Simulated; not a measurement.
# AlF₂ (doublet): correlated methods under varied settings at angle F2–Al1–F3 = 118.4°

Aim: run AlF₂ (doublet) at one geometry under a spread of methods and options, and see what each costs and gives.

Method: the settings change from run to run; program: unnamed code, Gaussian basis.

32 further runs of the same task are left out: 16 for a known fault of the program, 2 for a mislabelled method, 13 that didn't finish, 1 set aside as unsound or not needed.

## (1) The system

The geometry derives from a PBE0/def2-TZVP stationary point (not a proven minimum). One angle is set to the value named; bond lengths are kept.

3 atoms, charge 0, spin multiplicity 2.

Atoms are counted from 1 here; the program's logs count them from 0.

Bond lengths: Al1–F2 1.647 Å, Al1–F3 1.647 Å. Angles: F2–Al1–F3 118.4°.

Geometry (Å):

```
Al    0.0000   -0.4930    0.0000
F     0.0000    0.3501   -1.4143
F     0.0000    0.3501    1.4143
```

## (2) MP2 on ROHF/cc-pVDZ

Contents of in.yaml:

```yaml
crystal:
  periodic: [false, false, false]
  atoms:
    - {symbol: Al, position_ang: [0.000000, -0.493006, 0.000000]}
    - {symbol: F, position_ang: [0.000000, 0.350083, -1.414295]}
    - {symbol: F, position_ang: [0.000000, 0.350083, 1.414295]}
basis:
  gaussian: {orbitals: cc-pVDZ}
magnetization: {spin_polarized: false, initial_magnetization: 1}
correlation: {method: mp2, electrons: all}
output: {forces: true}
```

The run is started by

```sh
> dft run in.yaml --threads 1 --pin off --events-out ev --progress --plain --max-ram 2393MiB
```

The program printed:

```text
Functional definition: HF
  name "HF"
  cite "Fock, Z. Phys. 61, 126 (1930) doi:10.1007/BF01340294"
  parent pbe
  exchange = exact_x
  correlation = 0
438 factors; integrals over basis functions are off by at most 4.6e-4 eV
mean field evaluation 1: about -11994.7023 eV, gradient 3.8e1 eV
mean field evaluation 2: about -11994.7443 eV, gradient 3.8e1 eV
mean field evaluation 4: about -11997.8040 eV, gradient 1.4e0 eV
mean field evaluation 8: about -11997.8500 eV, gradient 1.0e-1 eV
mean field -11997.85023945 eV, -440.9128638649 hartree, gradient 9.5e-6 eV, S^2 0.750000; 0 other end points of the search recorded, 0 dependent functions left out
mean field evaluation 16: about -11994.7178 eV, gradient 2.7e1 eV
reference -11997.85023945 eV, -440.9128638649 hartree; 16, 15 occupied and 30, 31 virtual orbitals, 438 factors
second order -11.63705756 eV of doubles, -0.00846238 eV of singles
the calculation of the forces begins
Total energy: -12009.49575940 eV, -441.3408288292 hartree
Atom 0 at     0.000000    -0.493006     0.000000 Å, force     0.000000    -1.587520     0.000000 eV/Å
Atom 1 at     0.000000     0.350083    -1.414295 Å, force    -0.000000     0.793760    -1.385144 eV/Å
Atom 2 at     0.000000     0.350083     1.414295 Å, force    -0.000000     0.793760     1.385144 eV/Å
Dipole moment:     0.000000    -0.397686     0.000000 e Å
```

Run time: 1.5 s. Hardware: 1 thread of Arm Neoverse N1, shared host.

## (3) CASSCF(17,9)/cc-pVDZ

in.yaml: that of step 2 with these lines changed.

```diff
@@ -9,3 +9,3 @@
 magnetization: {spin_polarized: false, initial_magnetization: 1}
-correlation: {method: mp2, electrons: all}
+correlation: {active_space: {window: {electrons: 17, orbitals: 9}, states: [{multiplicity: 2, weights: [1, 0.5, 0.5, 1]}]}}
 output: {forces: true}
```

Same command.

The program printed, shortened:

```text
Functional definition: HF
  name "HF"
  cite "Fock, Z. Phys. 61, 126 (1930) doi:10.1007/BF01340294"
  parent pbe
[...]
800 factors; integrals over basis functions are off by at most 1.0e-7 eV
[...]
mean field -11997.85056149 eV, -440.9128756996 hartree, gradient 8.9e-6 eV, S^2 0.750000; 0 other end points of the search recorded, 0 dependent functions left out
reference -11997.85056149 eV, -440.9128756996 hartree; 16, 15 occupied and 30, 31 virtual orbitals, 800 factors
state -11996.95127574 eV, -440.8798275579 hartree
state -11989.14976644 eV, -440.5931273792 hartree
state -11988.99890864 eV, -440.5875834570 hartree
state -11988.57521490 eV, -440.5720129994 hartree
[...]
Total energy: -11991.53360939 eV, -440.6807319918 hartree
Atom 0 at     0.000000    -0.493006     0.000000 Å, force    -0.000000    -5.335330     0.000000 eV/Å
Atom 1 at     0.000000     0.350083    -1.414295 Å, force     0.000000     2.667665    -2.857996 eV/Å
Atom 2 at     0.000000     0.350083     1.414295 Å, force     0.000000     2.667665     2.857995 eV/Å
Dipole moment:     0.000000     0.177329    -0.000000 e Å
```

Wall time 2.5 s (1 thread of Arm Neoverse N1, shared host).

From the report: 9 determinants; active occupations (of the averaged states) 2.00, 2.00, 2.00, 2.00, 2.00, 1.83, 1.83, 1.67, 1.67.

## (4) MP2 on ROHF/cc-pVDZ

in.yaml: that of step 3 with these lines changed.

```diff
@@ -9,3 +9,4 @@
 magnetization: {spin_polarized: false, initial_magnetization: 1}
-correlation: {active_space: {window: {electrons: 17, orbitals: 9}, states: [{multiplicity: 2, weights: [1, 0.5, 0.5, 1]}]}}
+correlation: {method: mp2, electrons: outside_noble_gas}
+scf: {lower_state_search: full}
 output: {forces: true}
```

Same command.

The program printed, shortened:

```text
Functional definition: HF
  name "HF"
  cite "Fock, Z. Phys. 61, 126 (1930) doi:10.1007/BF01340294"
  parent pbe
[...]
438 factors; integrals over basis functions are off by at most 4.6e-4 eV
[...]
mean field -11997.85023945 eV, -440.9128638649 hartree, gradient 9.5e-6 eV, S^2 0.750000; 7 other end points of the search recorded, 0 dependent functions left out
7 core orbitals not correlated: weight in the atoms' cores, before any rotation towards them, 1.000 or more for the frozen orbitals, at most 0.000 for the correlated occupied ones
reference -11997.85023945 eV, -440.9128638649 hartree; 9, 8 occupied and 30, 31 virtual orbitals, 438 factors
second order -11.38474595 eV of doubles, -0.00798810 eV of singles
[...]
Total energy: -12009.24297350 eV, -441.3315391189 hartree
Atom 0 at     0.000000    -0.493006     0.000000 Å, force     0.000000    -1.563917     0.000000 eV/Å
Atom 1 at     0.000000     0.350083    -1.414295 Å, force    -0.000000     0.781959    -1.364522 eV/Å
Atom 2 at     0.000000     0.350083     1.414295 Å, force    -0.000000     0.781959     1.364522 eV/Å
Dipole moment:     0.000000    -0.397102     0.000000 e Å
```

Run time: 2.2 s. Hardware: 1 thread of Arm Neoverse N1, shared host.

## (5) MRCISD+Q(5,3)/STO-3G

Contents of in.yaml:

```yaml
crystal:
  periodic: [false, false, false]
  atoms:
    - {symbol: Al, position_ang: [0.000000, -0.493006, 0.000000]}
    - {symbol: F, position_ang: [0.000000, 0.350083, -1.414295]}
    - {symbol: F, position_ang: [0.000000, 0.350083, 1.414295]}
basis:
  gaussian: {orbitals: STO-3G}
magnetization: {spin_polarized: false, initial_magnetization: 1}
correlation: {method: fic_mrcisd_q, electrons: outside_noble_gas, active_space: {window: {electrons: 5, orbitals: 3}}}
scf: {lower_state_search: off}
```

Same command.

The program printed, shortened:

```text
Functional definition: HF
  name "HF"
  cite "Fock, Z. Phys. 61, 126 (1930) doi:10.1007/BF01340294"
  parent pbe
[...]
235 factors; integrals over basis functions are off by at most 1.9e-5 eV
[...]
mean field -11839.71647490 eV, -435.1015552044 hartree, gradient 2.2e-6 eV, S^2 0.750000; 0 other end points of the search recorded, 0 dependent functions left out
reference -11839.71647490 eV, -435.1015552044 hartree; 16, 15 occupied and 3, 4 virtual orbitals, 235 factors
state -11839.71647490 eV, -435.1015552044 hartree
contracted CI cycle   1: correlation 0.00000000 eV, 0.0000000000 hartree, residual 8.70e0 eV
contracted CI cycle   2: correlation -1.44478519 eV, -0.0530948764 hartree, residual 2.49e0 eV
contracted CI cycle   3: correlation -1.67429935 eV, -0.0615293663 hartree, residual 8.82e-1 eV
contracted CI cycle   4: correlation -1.69418045 eV, -0.0622599831 hartree, residual 2.92e-1 eV
contracted CI cycle   5: correlation -1.69706231 eV, -0.0623658897 hartree, residual 1.19e-1 eV
contracted CI cycle   6: correlation -1.69741364 eV, -0.0623788006 hartree, residual 4.35e-2 eV
contracted CI cycle   7: correlation -1.69747507 eV, -0.0623810583 hartree, residual 1.72e-2 eV
contracted CI cycle   8: correlation -1.69748351 eV, -0.0623813684 hartree, residual 7.85e-3 eV
contracted CI cycle   9: correlation -1.69748523 eV, -0.0623814316 hartree, residual 2.74e-3 eV
contracted CI cycle  10: correlation -1.69748541 eV, -0.0623814382 hartree, residual 8.56e-4 eV
state -11839.71647490 eV, -435.1015552044 hartree; corrected -11841.51085343 eV, -435.1674973991 hartree
WARN: 2 active orbitals are nearly empty or full. The corrections depend on them more than the energy does, and are more stable in an active space without them
Total energy: -11841.51085343 eV, -435.1674973991 hartree
Checks for a lower state left out: stability, starts, cluster_reference, orbital_swaps, neighbouring_geometries, increment
```

Wall time 0.63 s (1 thread of Arm Neoverse N1, shared host).

From the report: 1 determinant; active occupations 2.00, 2.00, 1.00. The report marks this result as in doubt.

## (6) HF/cc-pVDZ

Contents of in.yaml:

```yaml
crystal:
  periodic: [false, false, false]
  atoms:
    - {symbol: Al, position_ang: [0.000000, -0.493006, 0.000000]}
    - {symbol: F, position_ang: [0.000000, 0.350083, -1.414295]}
    - {symbol: F, position_ang: [0.000000, 0.350083, 1.414295]}
basis:
  gaussian: {orbitals: cc-pVDZ}
magnetization: {spin_polarized: false, initial_magnetization: 1}
hamiltonian: {xc: hf}
output: {orbitals: {seedname: orbitals}}
```

The command is unchanged.

The program printed:

```text
Functional definition: HF
  name "HF"
  cite "Fock, Z. Phys. 61, 126 (1930) doi:10.1007/BF01340294"
  parent pbe
  exchange = exact_x
  correlation = 0
438 factors; integrals over basis functions are off by at most 4.6e-4 eV
mean field evaluation 1: about -11994.7023 eV, gradient 3.8e1 eV
mean field evaluation 2: about -11994.7443 eV, gradient 3.8e1 eV
mean field evaluation 4: about -11997.8040 eV, gradient 1.4e0 eV
mean field evaluation 8: about -11997.8500 eV, gradient 1.0e-1 eV
mean field evaluation 16: about -11933.4003 eV, gradient 1.6e2 eV
mean field -11997.85023945 eV, -440.9128638649 hartree, gradient 2.6e-5 eV, S^2 0.750000; 0 other end points of the search recorded, 0 dependent functions left out
reference -11997.85023945 eV, -440.9128638649 hartree; 16, 15 occupied and 30, 31 virtual orbitals, 438 factors
Total energy: -11997.85023945 eV, -440.9128638649 hartree
```

Wall time 0.51 s (1 thread of Arm Neoverse N1, shared host).

## (7) NEVPT2(13,8)/cc-pVDZ

in.yaml: that of step 6 with these lines changed.

```diff
@@ -9,3 +9,4 @@
 magnetization: {spin_polarized: false, initial_magnetization: 1}
-hamiltonian: {xc: hf}
-output: {orbitals: {seedname: orbitals}}
+hamiltonian: {pseudopotentials: {relativity: scalar}}
+correlation: {method: sc_nevpt2, electrons: outside_noble_gas, active_space: {window: {electrons: 13, orbitals: 8}, states: [{multiplicity: 2, weights: [1, 1, 0.5, 1]}, {multiplicity: 4, weights: [1]}], root: 2}}
+output: {forces: true}
```

The command is unchanged.

The program printed, shortened:

```text
Functional definition: HF
  name "HF"
  cite "Fock, Z. Phys. 61, 126 (1930) doi:10.1007/BF01340294"
  parent pbe
[...]
800 factors; integrals over basis functions are off by at most 9.8e-8 eV
[...]
mean field -12012.98351856 eV, -441.4690016144 hartree, gradient 8.4e-6 eV, S^2 0.750000; 0 other end points of the search recorded, 0 dependent functions left out
reference -12012.98351856 eV, -441.4690016144 hartree; 16, 15 occupied and 30, 31 virtual orbitals, 800 factors
state -12011.75930175 eV, -441.4240124765 hartree
state -12007.98587488 eV, -441.2853415966 hartree
state -12006.37927014 eV, -441.2262999615 hartree
state -12006.30469660 eV, -441.2235594343 hartree
state -12011.75930175 eV, -441.4240124765 hartree; corrected -12023.36705936 eV, -441.8505897006 hartree
state -12007.98587488 eV, -441.2853415966 hartree; corrected -12019.09098509 eV, -441.6934468697 hartree
state -12006.37927014 eV, -441.2262999615 hartree; corrected -12016.14832914 eV, -441.5853062580 hartree
state -12006.30469660 eV, -441.2235594343 hartree; corrected -12016.14816713 eV, -441.5853003044 hartree
state -12004.82582561 eV, -441.1692119279 hartree
state -12004.82582561 eV, -441.1692119279 hartree; corrected -12014.35469614 eV, -441.5193914609 hartree
[...]
WARN: the results are in doubt because the forces break the atoms' symmetry
Total energy: -12016.14832914 eV, -441.5853062580 hartree
Relativity: scalar
Atom 0 at     0.000000    -0.493006     0.000000 Å, force    -0.000000    -7.726190     6.322354 eV/Å
Atom 1 at     0.000000     0.350083    -1.414295 Å, force    -0.000000     5.747535    -7.477147 eV/Å
Atom 2 at     0.000000     0.350083     1.414295 Å, force     0.000000     1.978655     1.154793 eV/Å
Dipole moment:     0.000000     0.431728    -0.681819 e Å
In doubt: the forces break the atoms' symmetry
```

Run time: 9.5 s. Hardware: 1 thread of Arm Neoverse N1, shared host.

From the report: 110 determinants; active occupations (of the averaged states) 2.00, 2.00, 2.00, 1.98, 1.88, 1.54, 1.09, 0.50. The program marks this result as in doubt; its last lines say why.

## (8) CASSCF(3,10)/cc-pVDZ

Contents of in.yaml:

```yaml
crystal:
  periodic: [false, false, false]
  atoms:
    - {symbol: Al, position_ang: [0.000000, -0.493006, 0.000000]}
    - {symbol: F, position_ang: [0.000000, 0.350083, -1.414295]}
    - {symbol: F, position_ang: [0.000000, 0.350083, 1.414295]}
basis:
  gaussian: {orbitals: cc-pVDZ}
magnetization: {spin_polarized: false, initial_magnetization: 1}
correlation: {active_space: {window: {electrons: 3, orbitals: 10}, states: [{multiplicity: 2, weights: [1, 1, 1, 0.5]}]}}
accuracy: high
```

Launched as before.

The program printed:

```text
Functional definition: HF
  name "HF"
  cite "Fock, Z. Phys. 61, 126 (1930) doi:10.1007/BF01340294"
  parent pbe
  exchange = exact_x
  correlation = 0
888 factors; integrals over basis functions are off by at most 3.1e-9 eV
mean field evaluation 1: about -11994.6947 eV, gradient 3.8e1 eV
mean field evaluation 2: about -11994.7388 eV, gradient 3.8e1 eV
mean field evaluation 4: about -11997.8052 eV, gradient 1.4e0 eV
mean field evaluation 8: about -11997.8503 eV, gradient 1.0e-1 eV
mean field evaluation 16: about -11997.8506 eV, gradient 6.8e-9 eV
mean field -11997.85056158 eV, -440.9128757028 hartree, gradient 7.4e-9 eV, S^2 0.750000; 0 other end points of the search recorded, 0 dependent functions left out
reference -11997.85056158 eV, -440.9128757028 hartree; 16, 15 occupied and 30, 31 virtual orbitals, 888 factors
state -11998.40685874 eV, -440.9333192466 hartree
state -11994.11795220 eV, -440.7757048381 hartree
state -11991.35088455 eV, -440.6740169776 hartree
state -11991.10192881 eV, -440.6648680231 hartree
Total energy: -11994.12190283 eV, -440.7758500211 hartree
```

Wall time 28 s (1 thread of Arm Neoverse N1, shared host).

From the report: 450 determinants; active occupations (of the averaged states) 1.98, 0.30, 0.29, 0.29, 0.14, 0.01, 0.00, 0.00, 0.00, 0.00.

## (9) The runs in one table

Where basis and cores are those of an earlier UCCSDT(Q)/cc-pVDZ run (-12009.5581 eV), and the state is the same kind, the miss against it is given. † marks a result that the program doubts.

```tsv
level	correlated	functions	energy (eV)	from UCCSDT(Q) (meV)	time
MP2 on ROHF/cc-pVDZ	all	46	-12009.4958		1.5 s
CASSCF(17,9)/cc-pVDZ (mean of several states)		46	-11991.5336		2.5 s
MP2 on ROHF/cc-pVDZ	outside noble gas	46	-12009.2430	315.2	2.2 s
MRCISD+Q(5,3)/STO-3G †	outside noble gas	19	-11841.5109		0.63 s
HF/cc-pVDZ		46	-11997.8502	11707.9	0.51 s
NEVPT2(13,8)/cc-pVDZ (excited root 2 of an average, relativity set) †	outside noble gas	46	-12016.1483		9.5 s
CASSCF(3,10)/cc-pVDZ (mean of several states)		46	-11994.1219		28 s
```

## (10) What came out

| quantity | value |
| --- | --- |
| runs | 7 |
| quickest | HF/cc-pVDZ, 0.51 s |
| slowest | CASSCF(3,10)/cc-pVDZ (mean of several states), 28 s |

**Reading.** Total energies in different bases, with other cores or another treatment of relativity can't be set against each other. CASSCF(3,10)/cc-pVDZ (mean of several states) took 55 times as long as HF/cc-pVDZ; the jobs differ in more than the method. Hartree-Fock, CASSCF and CASCI lack dynamic correlation by design.
